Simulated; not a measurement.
## Rock-salt EuSe

Level of theory: RPBE (PAW).

Settings: plane-wave cutoff 520 eV, spin-polarised with parallel moments, scalar-relativistic PAW data made under PBE.

Cell (relaxed at this level):

```xyz
2
Lattice="0.0000 3.1070 3.1070 3.1070 0.0000 3.1070 3.1070 3.1070 0.0000" Properties=species:S:1:pos:R:3 pbc="T T T"
Eu     0.0000     0.0000     0.0000
Se     3.1070     3.1070     3.1070
```
Starting moments (μB, in the order of the record's atoms Eu Se): 7.0 0.0.

* **bulk modulus B0**: 37.1 GPa
* **pressure derivative B′ of the bulk modulus**: 4.4

Measured, for comparison: bulk modulus 52 GPa (room temperature, no zero-point or thermal correction; as tabulated in arXiv:1003.2039). Computed (rounded) less measured: bulk modulus -29 %.

Note: the magnetic order was assumed, not searched for or taken from measurement; the 4f shell is treated without U or exact exchange, so its levels and filling can be wrong.

Spin–orbit coupling is not included.

The computed numbers hold no vibrational or temperature effects.

The program is an electronic-structure code.
